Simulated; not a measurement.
# The carbon atom (triplet): wave-function methods side by side, aug-cc-pVTZ

Aim: climb from Hartree-Fock through coupled cluster and multireference methods for the carbon atom (triplet) at one geometry and basis, and see what each rung misses.

Method: aug-cc-pVTZ, core rule «outside noble gas», up to 1 orbitals frozen; program: unnamed code, Gaussian basis.

To be run: UHF; CCSD(T) on ROHF; CCSD(T) on UHF; BCCD(T) on ROHF; CISD; CCSDT(Q) on ROHF; CCSDT(Q) on UHF; CASSCF and MRCISD+Q, 4 electrons in 4 orbitals; CASSCF and MRCISD+Q(relaxed), 4 electrons in 4 orbitals; CASSCF and NEVPT4(SD), 4 electrons in 4 orbitals; CASSCF and NEVPT2, 4 electrons in 4 orbitals.

## (1) The atom

A free atom, in its lowest state of this spin that the program finds.

1 atom, charge 0, spin multiplicity 3.

In the tables R marks a restricted open-shell determinant and U an unrestricted one; 'valence' is the active space of 4 electrons in 4 orbitals; energies count from the table's Hartree-Fock row.

## (2) UHF

in.yaml reads:

```yaml
crystal:
  periodic: [false, false, false]
  atoms:
    - {symbol: C, position_ang: [0.000000, 0.000000, 0.000000]}
basis:
  gaussian: {orbitals: aug-cc-pVTZ}
magnetization: {spin_polarized: true, initial_magnetization: 2}
hamiltonian: {xc: hf}
output: {orbitals: {seedname: orbitals}}
```

Started as:

```console
$ dft run in.yaml --threads 1 --pin off --events-out ev --progress --plain --max-ram 2393MiB
```

What it wrote:

```text
Functional definition: HF
  name "HF"
  cite "Fock, Z. Phys. 61, 126 (1930) doi:10.1007/BF01340294"
  parent pbe
  exchange = exact_x
  correlation = 0
245 factors; their error is unknown
mean field evaluation 1: about -1025.2731 eV, gradient 6.4e0 eV
mean field evaluation 2: about -1025.6033 eV, gradient 2.1e0 eV
mean field evaluation 4: about -1025.6437 eV, gradient 1.0e-1 eV
mean field evaluation 8: about -1025.6464 eV, gradient 3.1e-5 eV
mean field evaluation 16: about -1025.6472 eV, gradient 2.9e-4 eV
mean field evaluation 32: about -1025.6464 eV, gradient 2.5e-5 eV
mean field -1025.64643690 eV, -37.6918113479 hartree, gradient 6.3e-5 eV, S^2 2.010235; 3 other end points of the search recorded, 0 dependent functions left out
reference -1025.64643690 eV, -37.6918113479 hartree; 4, 2 occupied and 42, 44 virtual orbitals, 245 factors
Total energy: -1025.64643690 eV, -37.6918113479 hartree
```

Wall time 0.12 s (1 thread of Arm Neoverse V2, shared host).

From the report: ⟨S²⟩ of the determinant 2.010 (pure triplet: 2.00).

## (3) CCSD(T) on ROHF

in.yaml reads:

```yaml
crystal:
  periodic: [false, false, false]
  atoms:
    - {symbol: C, position_ang: [0.000000, 0.000000, 0.000000]}
basis:
  gaussian: {orbitals: aug-cc-pVTZ}
magnetization: {spin_polarized: false, initial_magnetization: 2}
correlation: {method: ccsd_t, electrons: outside_noble_gas}
```

The command is unchanged.

What it wrote, shortened:

```text
Functional definition: HF
  name "HF"
  cite "Fock, Z. Phys. 61, 126 (1930) doi:10.1007/BF01340294"
  parent pbe
[...]
273 factors; integrals over basis functions are off by at most 1.7e-4 eV
[...]
mean field -1025.51107088 eV, -37.6868367386 hartree, gradient 1.5e-6 eV, S^2 2.000000; 4 other end points of the search recorded, 0 dependent functions left out
[...]
1 core orbitals not correlated: weight in the atoms' cores, before any rotation towards them, 1.000 or more for the frozen orbitals, at most 0.000 for the correlated occupied ones
reference -1025.51107088 eV, -37.6868367386 hartree; 3, 1 occupied and 42, 44 virtual orbitals, 273 factors
second order -1.88718830 eV of doubles, -0.08770654 eV of singles
cycle   1  -2.34485306 eV  change   -3.7e-1 eV  update   4.6e-2
[...]
cycle   8  -2.52094318 eV  change    4.0e-6 eV  update   2.3e-6
perturbative correction -0.06201972 eV, -0.0022791825 hartree
Total energy: -1028.09403378 eV, -37.7817588743 hartree
```

Run time: 0.54 s. Hardware: 1 thread of Arm Neoverse V2, shared host.

From the report: correlation -2.5830 eV; T1 0.020; largest double amplitude 0.07.

## (4) CCSD(T) on UHF

in.yaml reads:

```yaml
crystal:
  periodic: [false, false, false]
  atoms:
    - {symbol: C, position_ang: [0.000000, 0.000000, 0.000000]}
basis:
  gaussian: {orbitals: aug-cc-pVTZ}
magnetization: {spin_polarized: true, initial_magnetization: 2}
correlation: {method: ccsd_t, electrons: outside_noble_gas}
```

The command is unchanged.

What it wrote, shortened:

```text
Functional definition: HF
  name "HF"
  cite "Fock, Z. Phys. 61, 126 (1930) doi:10.1007/BF01340294"
  parent pbe
[...]
273 factors; integrals over basis functions are off by at most 1.7e-4 eV
[...]
mean field -1025.64643581 eV, -37.6918113079 hartree, gradient 2.4e-6 eV, S^2 2.010235; 4 other end points of the search recorded, 0 dependent functions left out
1 core orbitals not correlated: weight in the atoms' cores, before any rotation towards them, 1.000 or more for the frozen orbitals, at most 0.000 for the correlated occupied ones
reference -1025.64643581 eV, -37.6918113079 hartree; 3, 1 occupied and 42, 44 virtual orbitals, 273 factors
second order -1.84354383 eV of doubles, -0.00000000 eV of singles
cycle   1  -2.20321307 eV  change   -3.6e-1 eV  update   4.6e-2
[...]
cycle   9  -2.39028923 eV  change   -4.6e-6 eV  update   1.5e-6
perturbative correction -0.05911594 eV, -0.0021724706 hartree
Total energy: -1028.09584098 eV, -37.7818252877 hartree
```

Run time: 0.51 s. Hardware: 1 thread of Arm Neoverse V2, shared host.

From the report: ⟨S²⟩ of the determinant 2.010 (pure triplet: 2.00); correlation -2.4494 eV; T1 0.010; largest double amplitude 0.07.

## (5) BCCD(T) on ROHF

in.yaml reads:

```yaml
crystal:
  periodic: [false, false, false]
  atoms:
    - {symbol: C, position_ang: [0.000000, 0.000000, 0.000000]}
basis:
  gaussian: {orbitals: aug-cc-pVTZ}
magnetization: {spin_polarized: false, initial_magnetization: 2}
correlation: {method: bccd_t, electrons: outside_noble_gas}
```

Same command.

What it wrote, shortened:

```text
Functional definition: HF
  name "HF"
  cite "Fock, Z. Phys. 61, 126 (1930) doi:10.1007/BF01340294"
  parent pbe
[...]
273 factors; integrals over basis functions are off by at most 1.7e-4 eV
[...]
mean field -1025.51107088 eV, -37.6868367386 hartree, gradient 1.5e-6 eV, S^2 2.000000; 4 other end points of the search recorded, 0 dependent functions left out
[...]
1 core orbitals not correlated: weight in the atoms' cores, before any rotation towards them, 1.000 or more for the frozen orbitals, at most 0.000 for the correlated occupied ones
reference -1025.51107088 eV, -37.6868367386 hartree; 3, 1 occupied and 42, 44 virtual orbitals, 273 factors
second order -1.88718830 eV of doubles, -0.08770654 eV of singles
cycle   1  -2.35125260 eV  change   -3.7e-1 eV  update   4.6e-2
[...]
cycle   9  -2.52246787 eV  change   -1.0e-6 eV  update   8.7e-7
perturbative correction -0.06042285 eV, -0.0022204986 hartree
Total energy: -1028.09396160 eV, -37.7817562218 hartree
```

Run time: 0.75 s. Hardware: 1 thread of Arm Neoverse V2, shared host.

From the report: correlation -2.5829 eV; largest double amplitude 0.07.

## (6) CISD

Edit in.yaml of step 5 so:

```diff
@@ -7,2 +7,2 @@
 magnetization: {spin_polarized: false, initial_magnetization: 2}
-correlation: {method: bccd_t, electrons: outside_noble_gas}
+correlation: {active_space: {ras: {orbitals: [1, 2, 42], electrons: 4, max_holes: 2, max_particles: 2}, fixed_orbitals: true}}
```

Same command.

What it wrote:

```text
Functional definition: HF
  name "HF"
  cite "Fock, Z. Phys. 61, 126 (1930) doi:10.1007/BF01340294"
  parent pbe
  exchange = exact_x
  correlation = 0
273 factors; integrals over basis functions are off by at most 1.7e-4 eV
mean field evaluation 1: about -1024.6178 eV, gradient 7.2e0 eV
mean field evaluation 2: about -1024.6178 eV, gradient 7.2e0 eV
mean field evaluation 4: about -1025.5000 eV, gradient 1.5e0 eV
mean field evaluation 8: about -1025.5111 eV, gradient 2.1e-3 eV
mean field evaluation 16: about -1025.5111 eV, gradient 1.9e-4 eV
mean field evaluation 32: about -1025.5047 eV, gradient 8.2e-1 eV
mean field -1025.51107088 eV, -37.6868367386 hartree, gradient 1.5e-6 eV, S^2 2.000000; 3 other end points of the search recorded, 0 dependent functions left out
reference -1025.51107088 eV, -37.6868367386 hartree; 4, 2 occupied and 42, 44 virtual orbitals, 273 factors
state -1028.02894094 eV, -37.7793667565 hartree
Total energy: -1028.02894094 eV, -37.7793667565 hartree
```

Run time: 1.2 s. Hardware: 1 thread of Arm Neoverse V2, shared host.

From the report: 2,878 determinants.

## (7) CCSDT(Q) on ROHF

in.yaml reads:

```yaml
crystal:
  periodic: [false, false, false]
  atoms:
    - {symbol: C, position_ang: [0.000000, 0.000000, 0.000000]}
basis:
  gaussian: {orbitals: aug-cc-pVTZ}
magnetization: {spin_polarized: false, initial_magnetization: 2}
correlation: {method: ccsdt_q, electrons: outside_noble_gas}
```

Launched as before.

What it wrote, shortened:

```text
Functional definition: HF
  name "HF"
  cite "Fock, Z. Phys. 61, 126 (1930) doi:10.1007/BF01340294"
  parent pbe
[...]
445 factors; integrals over basis functions are off by at most 2.6e-8 eV
[...]
mean field -1025.51107091 eV, -37.6868367397 hartree, gradient 1.5e-6 eV, S^2 2.000000; 4 other end points of the search recorded, 0 dependent functions left out
[...]
1 core orbitals not correlated: weight in the atoms' cores, before any rotation towards them, 1.000 or more for the frozen orbitals, at most 0.000 for the correlated occupied ones
reference -1025.51107091 eV, -37.6868367397 hartree; 3, 1 occupied and 42, 44 virtual orbitals, 445 factors
second order -1.88719866 eV of doubles, -0.08770656 eV of singles
cycle   1  -2.34485937 eV  change   -3.7e-1 eV  update   4.9e-2
[...]
cycle  12  -2.59655609 eV  change    2.3e-7 eV  update   4.1e-7
perturbative correction -0.00105789 eV, -0.0000388767 hartree
Total energy: -1028.10868490 eV, -37.7822972929 hartree
```

Run time: 6 s. Hardware: 1 thread of Arm Neoverse V2, shared host.

From the report: correlation -2.5976 eV; T1 0.020; largest double amplitude 0.07.

## (8) CCSDT(Q) on UHF

in.yaml reads:

```yaml
crystal:
  periodic: [false, false, false]
  atoms:
    - {symbol: C, position_ang: [0.000000, 0.000000, 0.000000]}
basis:
  gaussian: {orbitals: aug-cc-pVTZ}
magnetization: {spin_polarized: true, initial_magnetization: 2}
correlation: {method: ccsdt_q, electrons: outside_noble_gas}
```

The command is unchanged.

What it wrote, shortened:

```text
Functional definition: HF
  name "HF"
  cite "Fock, Z. Phys. 61, 126 (1930) doi:10.1007/BF01340294"
  parent pbe
[...]
445 factors; integrals over basis functions are off by at most 2.6e-8 eV
[...]
mean field -1025.64643590 eV, -37.6918113113 hartree, gradient 2.4e-6 eV, S^2 2.010235; 4 other end points of the search recorded, 0 dependent functions left out
1 core orbitals not correlated: weight in the atoms' cores, before any rotation towards them, 1.000 or more for the frozen orbitals, at most 0.000 for the correlated occupied ones
reference -1025.64643590 eV, -37.6918113113 hartree; 3, 1 occupied and 42, 44 virtual orbitals, 445 factors
second order -1.84355384 eV of doubles, -0.00000000 eV of singles
cycle   1  -2.20321909 eV  change   -3.6e-1 eV  update   4.9e-2
[...]
cycle  12  -2.46306301 eV  change    1.9e-7 eV  update   4.4e-7
perturbative correction -0.00102076 eV, -0.0000375123 hartree
Total energy: -1028.11051967 eV, -37.7823647196 hartree
```

It took 5.5 s on 1 thread of Arm Neoverse V2, shared host.

From the report: ⟨S²⟩ of the determinant 2.010 (pure triplet: 2.00); correlation -2.4641 eV; T1 0.010; largest double amplitude 0.07.

## (9) CASSCF and MRCISD+Q, 4 electrons in 4 orbitals

in.yaml reads:

```yaml
crystal:
  periodic: [false, false, false]
  atoms:
    - {symbol: C, position_ang: [0.000000, 0.000000, 0.000000]}
basis:
  gaussian: {orbitals: aug-cc-pVTZ}
magnetization: {spin_polarized: false, initial_magnetization: 2}
correlation: {method: fic_mrcisd_q, electrons: outside_noble_gas, active_space: {window: {electrons: 4, orbitals: 4}, shells: [{species: C, l: s, shell: 2}, {species: C, l: p, shell: 2}]}}
```

The command is unchanged.

What it wrote, shortened:

```text
Functional definition: HF
  name "HF"
  cite "Fock, Z. Phys. 61, 126 (1930) doi:10.1007/BF01340294"
  parent pbe
[...]
445 factors; integrals over basis functions are off by at most 2.6e-8 eV
[...]
mean field -1025.51107091 eV, -37.6868367397 hartree, gradient 1.5e-6 eV, S^2 2.000000; 3 other end points of the search recorded, 0 dependent functions left out
reference -1025.51107091 eV, -37.6868367397 hartree; 4, 2 occupied and 42, 44 virtual orbitals, 445 factors
state -1026.02989785 eV, -37.7059032781 hartree
contracted CI cycle   1: correlation 0.00000000 eV, 0.0000000000 hartree, residual 1.26e1 eV
contracted CI cycle   2: correlation -1.96916962 eV, -0.0723656487 hartree, residual 1.98e0 eV
contracted CI cycle   3: correlation -2.01915356 eV, -0.0742025246 hartree, residual 3.22e-1 eV
contracted CI cycle   4: correlation -2.02107198 eV, -0.0742730255 hartree, residual 7.84e-2 eV
contracted CI cycle   5: correlation -2.02117501 eV, -0.0742768115 hartree, residual 1.90e-2 eV
contracted CI cycle   6: correlation -2.02117989 eV, -0.0742769909 hartree, residual 3.76e-3 eV
contracted CI cycle   7: correlation -2.02118008 eV, -0.0742769980 hartree, residual 7.53e-4 eV
state -1026.02989785 eV, -37.7059032781 hartree; corrected -1028.12595041 eV, -37.7829317888 hartree
Total energy: -1028.12595041 eV, -37.7829317888 hartree
Checks for a lower state left out: starts, orbital_swaps
```

Run time: 0.54 s. Hardware: 1 thread of Arm Neoverse V2, shared host.

From the report: 4 determinants; active occupations 1.95, 1.00, 1.00, 0.05.

## (10) CASSCF and MRCISD+Q(relaxed), 4 electrons in 4 orbitals

in.yaml reads:

```yaml
crystal:
  periodic: [false, false, false]
  atoms:
    - {symbol: C, position_ang: [0.000000, 0.000000, 0.000000]}
basis:
  gaussian: {orbitals: aug-cc-pVTZ}
magnetization: {spin_polarized: false, initial_magnetization: 2}
correlation: {method: fic_mrcisd_q_relaxed, electrons: outside_noble_gas, active_space: {window: {electrons: 4, orbitals: 4}, shells: [{species: C, l: s, shell: 2}, {species: C, l: p, shell: 2}]}}
```

Same command.

What it wrote, shortened:

```text
Functional definition: HF
  name "HF"
  cite "Fock, Z. Phys. 61, 126 (1930) doi:10.1007/BF01340294"
  parent pbe
[...]
445 factors; integrals over basis functions are off by at most 2.6e-8 eV
[...]
mean field -1025.51107091 eV, -37.6868367397 hartree, gradient 1.5e-6 eV, S^2 2.000000; 3 other end points of the search recorded, 0 dependent functions left out
reference -1025.51107091 eV, -37.6868367397 hartree; 4, 2 occupied and 42, 44 virtual orbitals, 445 factors
state -1026.02989785 eV, -37.7059032781 hartree
contracted CI cycle   1: correlation -0.00000000 eV, -0.0000000000 hartree, residual 1.26e1 eV
contracted CI cycle   2: correlation -1.96916962 eV, -0.0723656487 hartree, residual 2.00e0 eV
contracted CI cycle   3: correlation -2.02063804 eV, -0.0742570783 hartree, residual 4.05e-1 eV
contracted CI cycle   4: correlation -2.02325556 eV, -0.0743532703 hartree, residual 1.30e-1 eV
contracted CI cycle   5: correlation -2.02355105 eV, -0.0743641296 hartree, residual 3.75e-2 eV
contracted CI cycle   6: correlation -2.02357377 eV, -0.0743649643 hartree, residual 7.75e-3 eV
contracted CI cycle   7: correlation -2.02357460 eV, -0.0743649949 hartree, residual 1.47e-3 eV
contracted CI cycle   8: correlation -2.02357463 eV, -0.0743649961 hartree, residual 3.10e-4 eV
state -1026.02989785 eV, -37.7059032781 hartree; corrected -1028.12854277 eV, -37.7830270564 hartree
Total energy: -1028.12854277 eV, -37.7830270564 hartree
Checks for a lower state left out: starts, orbital_swaps
```

Wall time 0.6 s (1 thread of Arm Neoverse V2, shared host).

From the report: 4 determinants; active occupations 1.95, 1.00, 1.00, 0.05.

## (11) CASSCF and NEVPT4(SD), 4 electrons in 4 orbitals

in.yaml reads:

```yaml
crystal:
  periodic: [false, false, false]
  atoms:
    - {symbol: C, position_ang: [0.000000, 0.000000, 0.000000]}
basis:
  gaussian: {orbitals: aug-cc-pVTZ}
magnetization: {spin_polarized: false, initial_magnetization: 2}
correlation: {method: fic_nevpt4_sd, electrons: outside_noble_gas, active_space: {window: {electrons: 4, orbitals: 4}, shells: [{species: C, l: s, shell: 2}, {species: C, l: p, shell: 2}]}}
```

Same command.

What it wrote:

```text
Functional definition: HF
  name "HF"
  cite "Fock, Z. Phys. 61, 126 (1930) doi:10.1007/BF01340294"
  parent pbe
  exchange = exact_x
  correlation = 0
445 factors; integrals over basis functions are off by at most 2.6e-8 eV
mean field evaluation 1: about -1024.6178 eV, gradient 7.2e0 eV
mean field evaluation 2: about -1024.6178 eV, gradient 7.2e0 eV
mean field evaluation 4: about -1025.5000 eV, gradient 1.5e0 eV
mean field evaluation 8: about -1025.5111 eV, gradient 2.1e-3 eV
mean field evaluation 16: about -1025.5111 eV, gradient 1.9e-4 eV
mean field evaluation 32: about -1025.5047 eV, gradient 8.2e-1 eV
mean field -1025.51107091 eV, -37.6868367397 hartree, gradient 1.5e-6 eV, S^2 2.000000; 3 other end points of the search recorded, 0 dependent functions left out
reference -1025.51107091 eV, -37.6868367397 hartree; 4, 2 occupied and 42, 44 virtual orbitals, 445 factors
state -1026.02989785 eV, -37.7059032781 hartree
state -1026.02989785 eV, -37.7059032781 hartree; corrected -1028.08294718 eV, -37.7813514492 hartree
Total energy: -1028.08294718 eV, -37.7813514492 hartree
Checks for a lower state left out: starts, orbital_swaps
```

It took 0.51 s on 1 thread of Arm Neoverse V2, shared host.

From the report: 4 determinants; active occupations 1.95, 1.00, 1.00, 0.05.

## (12) CASSCF and NEVPT2, 4 electrons in 4 orbitals

in.yaml reads:

```yaml
crystal:
  periodic: [false, false, false]
  atoms:
    - {symbol: C, position_ang: [0.000000, 0.000000, 0.000000]}
basis:
  gaussian: {orbitals: aug-cc-pVTZ}
magnetization: {spin_polarized: false, initial_magnetization: 2}
correlation: {method: sc_nevpt2, electrons: outside_noble_gas, active_space: {window: {electrons: 4, orbitals: 4}, shells: [{species: C, l: s, shell: 2}, {species: C, l: p, shell: 2}]}}
```

Launched as before.

What it wrote:

```text
Functional definition: HF
  name "HF"
  cite "Fock, Z. Phys. 61, 126 (1930) doi:10.1007/BF01340294"
  parent pbe
  exchange = exact_x
  correlation = 0
445 factors; integrals over basis functions are off by at most 2.6e-8 eV
mean field evaluation 1: about -1024.6178 eV, gradient 7.2e0 eV
mean field evaluation 2: about -1024.6178 eV, gradient 7.2e0 eV
mean field evaluation 4: about -1025.5000 eV, gradient 1.5e0 eV
mean field evaluation 8: about -1025.5111 eV, gradient 2.1e-3 eV
mean field evaluation 16: about -1025.5111 eV, gradient 1.9e-4 eV
mean field evaluation 32: about -1025.5047 eV, gradient 8.2e-1 eV
mean field -1025.51107091 eV, -37.6868367397 hartree, gradient 1.5e-6 eV, S^2 2.000000; 3 other end points of the search recorded, 0 dependent functions left out
reference -1025.51107091 eV, -37.6868367397 hartree; 4, 2 occupied and 42, 44 virtual orbitals, 445 factors
state -1026.02989785 eV, -37.7059032781 hartree
state -1026.02989785 eV, -37.7059032781 hartree; corrected -1027.67980537 eV, -37.7665362609 hartree
Total energy: -1027.67980537 eV, -37.7665362609 hartree
Checks for a lower state left out: starts, orbital_swaps
```

Run time: 0.3 s. Hardware: 1 thread of Arm Neoverse V2, shared host.

From the report: 4 determinants; active occupations 1.95, 1.00, 1.00, 0.05.

## (13) How many determinants matter

Natural occupations of the CASSCF valence state about the gap (report; correlated orbitals 1 to 4): 1.954, 1.000, 1.000, 0.046. The count of effectively unpaired electrons, Σ n²(2 − n)², is 2.02; a single determinant of this spin has 2.

## (14) All levels against the top one

The yardstick is UCCSDT(Q), where the cluster series has nearly closed. Rows without a time come out of other runs: HF, MP2 and CCSD of CCSD(T), CCSDT of CCSDT(Q), CASSCF and MRCISD of the multireference runs.

Differences are taken before rounding.

```csv
method,energy from the lowest RHF (kcal/mol),from UCCSDT(Q) (kcal/mol),time
RHF,0.00,+59.94,
UHF,-3.12,+56.82,
RMP2,-45.54,+14.40,
UMP2,-45.63,+14.31,
CISD,-58.06,+1.88,1.2 s
RCCSD,-58.13,+1.81,
UCCSD,-58.24,+1.70,
RCCSD(T),-59.56,+0.38,0.54 s
UCCSD(T),-59.61,+0.34,0.51 s
BCCD(T),-59.56,+0.38,0.75 s
RCCSDT,-59.88,+0.07,
UCCSDT,-59.92,+0.02,
RCCSDT(Q),-59.90,+0.04,6 s
UCCSDT(Q),-59.94,0,5.5 s
CASSCF valence,-11.96,+47.98,
NEVPT2 valence,-50.01,+9.93,0.3 s
NEVPT4(SD) valence,-59.31,+0.64,0.51 s
MRCISD valence,-58.57,+1.37,
MRCISD+Q valence,-60.30,-0.36,0.54 s
MRCISD+Q(relaxed) valence,-60.36,-0.42,0.6 s
```

Among the levels timed on like hardware and quicker than the yardstick, those that no quicker one beats, quickest first: NEVPT2 valence (0.3 s, +9.93 kcal/mol); UCCSD(T) (0.51 s, +0.34 kcal/mol). Runs this short are mostly start-up, so their order is noise.

## (15) Summary of results

| quantity | value |
| --- | --- |
| UCCSDT(Q) below the RHF energy | -2.5994 eV |
| RMP2 from UCCSDT(Q) | +14.40 kcal/mol |
| UMP2 from UCCSDT(Q) | +14.31 kcal/mol |
| RCCSD from UCCSDT(Q) | +1.81 kcal/mol |
| RCCSD(T) from UCCSDT(Q) | +0.38 kcal/mol |
| UCCSD(T) from UCCSDT(Q) | +0.34 kcal/mol |
| RCCSDT(Q) from UCCSDT(Q) | +0.04 kcal/mol |
| NEVPT2 valence from UCCSDT(Q) | +9.93 kcal/mol |
| NEVPT4(SD) valence from UCCSDT(Q) | +0.64 kcal/mol |
| MRCISD+Q valence from UCCSDT(Q) | -0.36 kcal/mol |
| levels within 1 kcal/mol (43 meV) | RCCSD(T), UCCSD(T), BCCD(T), RCCSDT, UCCSDT, RCCSDT(Q), NEVPT4(SD) valence, MRCISD+Q valence, MRCISD+Q(relaxed) valence |
| T1 diagnostic | 0.020 |
| effectively unpaired electrons | 2.02 |

What this shows: RCCSD(T) lands +0.38 kcal/mol from the yardstick (0.6 % of the correlation energy). One determinant dominates. Of the multireference levels listed MRCISD+Q valence comes nearest in total energy (-0.36 kcal/mol), which doesn't show that its space is the better one. These misses are within one basis, not against nature; the frozen cores of restricted and unrestricted runs differ, which can shift their rows.
